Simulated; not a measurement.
According to PBE (plane waves, PAW), WC in the hexagonal phase (P-6m2; W on 1a, C on 1f) relaxes to a = 2.922 Å, c = 2.847 Å. C has 6 nearest neighbours from 2.21 Å (trigonal prismatic). Against the elements it lies at -0.15 eV/atom, with no fitted shifts.

Electronic character: metallic (no gap). Gap from PBE with spin–orbit coupling: none (metallic).

An equation-of-state fit gives a bulk modulus of 382 GPa.

Measured, for comparison: ΔH_f (eV/atom) -0.21 [room temperature; 298 K; as given in Amanda Wang, Ryan Kingsbury, Matthew McDermott et al., Scientific Reports (2021), doi:10.1038/s41598-021-94550-5] against -0.15. The calculation is for a static lattice.

Symmetry was held in the PBE relaxation. No spin polarisation was allowed. The references are the lowest solids computed at this level, not always the standard phases. Scalar-relativistic: spin–orbit coupling is off unless named, which matters more the heavier the elements.

Potentials: the earlier of the program's two PAW sets.
